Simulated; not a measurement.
**LiMg− (triplet): inputs that go wrong at distance Li1–Mg2 = 4.072 Å**

3 inputs are run for LiMg− (triplet) as typed; the log has to tell whether the result can be used and what must change.

The runs use an electronic-structure code, Gaussian basis; the settings change from run to run.

38 further runs of the same task are left out: 21 for a known fault of the program, 10 that didn't finish, 7 set aside as unsound or not needed.

## (1) What is computed

The geometry derives from a PBE0/def2-TZVPD stationary point (not a proven minimum). One bond is set to the value named and the two fragments are kept rigid.

2 atoms, charge -1, spin multiplicity 3.

Atoms are counted from 1 here; the program's logs count them from 0.

No contacts short enough for the rule that draws bonds.

## (2) Try 1

The input, in.yaml:

```yaml
crystal:
  periodic: [false, false, false]
  atoms:
    - {symbol: Li, position_ang: [0.000000, 0.000000, 0.000000]}
    - {symbol: Mg, position_ang: [0.000000, 0.000000, 4.072000]}
basis:
  gaussian: {orbitals: STO-3G}
total_charge: -1
magnetization: {spin_polarized: false, initial_magnetization: 2}
correlation: {method: fic_mrcisd_q, electrons: all, active_space: {window: {electrons: 4, orbitals: 4}, places: [1, 2]}}
```

Started as:

```sh
$ dft run in.yaml --threads 1 --pin off --events-out ev --progress --plain --max-ram 2393MiB
```

What it wrote:

```text
Error: invalid value for `correlation.active_space`: name one of window, places and ras
```

Run time: 0.03 s. Hardware: 1 thread of Arm Neoverse V2, shared host.

What is wrong: The run was refused. The active space is defined twice. Fix: keep one definition.

## (3) Try 2

The input, in.yaml:

```yaml
crystal:
  periodic: [false, false, false]
  atoms:
    - {symbol: Li, position_ang: [0.000000, 0.000000, 0.000000]}
    - {symbol: Mg, position_ang: [0.000000, 0.000000, 4.072000]}
basis:
  gaussian: {orbitals: pcseg-2}
total_charge: -1
magnetization: {spin_polarized: false, initial_magnetization: 2}
correlation: {active_space: {window: {electrons: 4, orbitals: 28}, states: [{multiplicity: 3, weights: [1, 1]}], fixed_orbitals: true}}
frozen_core: true
```

Same command.

What it wrote:

```text
Error: YAML parse error: error: line 11 column 1: unknown field `frozen_core`, expected one of crystal, accuracy, basis, kpoints, hamiltonian, magnetization, projection, total_charge, correlation, batch, efield, external_charges, scf, relax, neb, saddle, md, ramp, phonons, dielectric, real_time, elastic, magnetic_configurations, gw, evaluate, workflow, output, checkpoint, execution
  --> <input>:11:1
   |
 9 | magnetization: {spin_polarized: false, initial_magnetization: 2}
10 | correlation: {active_space: {window: {electrons: 4, orbitals: 28}…
11 | frozen_core: true
   | ^ unknown field `frozen_core`, expected one of crystal, accuracy, basis, kpoints, hamiltonian, magnetization, projection, total_charge, correlation, batch, efield, external_charges, scf, relax, neb, saddle, md, ramp, phonons, dielectric, real_time, elastic, magnetic_configurations, gw, evaluate, workflow, output, checkpoint, execution
```

It took 0.03 s on 1 thread of Arm Neoverse V2, shared host.

Diagnosis: The run was refused. The input holds a key that the program doesn't read here. Fix: remove it or spell it as the reference does.

## (4) Try 3

The input, in.yaml:

```yaml
crystal:
  periodic: [false, false, false]
  atoms:
    - {symbol: Li, position_ang: [0.050000, 0.300000, 4.372000]}
    - {symbol: Mg, position_ang: [0.000000, 0.000000, 4.072000]}
basis:
  gaussian: {orbitals: 6-31G}
total_charge: -1
magnetization: {spin_polarized: false, initial_magnetization: 2}
correlation: {method: mp2, electrons: all}
```

Same command.

What it wrote, cut to the lines that bear on the results:

```text
Functional definition: HF
  name "HF"
  cite "Fock, Z. Phys. 61, 126 (1930) doi:10.1007/BF01340294"
  parent pbe
[...]
263 factors; integrals over basis functions are off by at most 1.4e-5 eV
[...]
a density is far from that of the atoms, so the factors are made again for it
293 factors; integrals over basis functions are off by at most 8.9e-6 eV
[...]
mean field -5397.98471349 eV, -198.3722793351 hartree, gradient 2.2e-6 eV, S^2 2.000000; 5 other end points of the search recorded, 0 dependent functions left out
[...]
reference -5397.98471349 eV, -198.3722793351 hartree; 9, 7 occupied and 13, 15 virtual orbitals, 293 factors
second order -1.13285638 eV of doubles, -0.05033694 eV of singles
Total energy: -5399.16790680 eV, -198.4157608875 hartree
```

Wall time 0.36 s (1 thread of Arm Neoverse V2, shared host).

**Diagnosis.** The run converged, which proves nothing about the input. One atom lies on top of another. The shortest distance is 0.43 Å, against 4.07 Å in the geometry of step 1. Its energy belongs to another geometry. Cure: restore its position.

## (5) Summary

| try | level | ended | cause | time |
| --- | --- | --- | --- | --- |
| 1 | MRCISD+Q(4,4)/STO-3G | refused | the active space is defined twice | 0.03 s |
| 2 | FCI states/pcseg-2 | refused | the input holds a key that the program doesn't read here | 0.03 s |
| 3 | MP2 on ROHF/6-31G | converged | one atom lies on top of another | 0.36 s |

2 refused, 1 converged. The input that converges on a wrong geometry or spin is the dangerous one: no error points at it, so geometry and ⟨S²⟩ have to be checked.
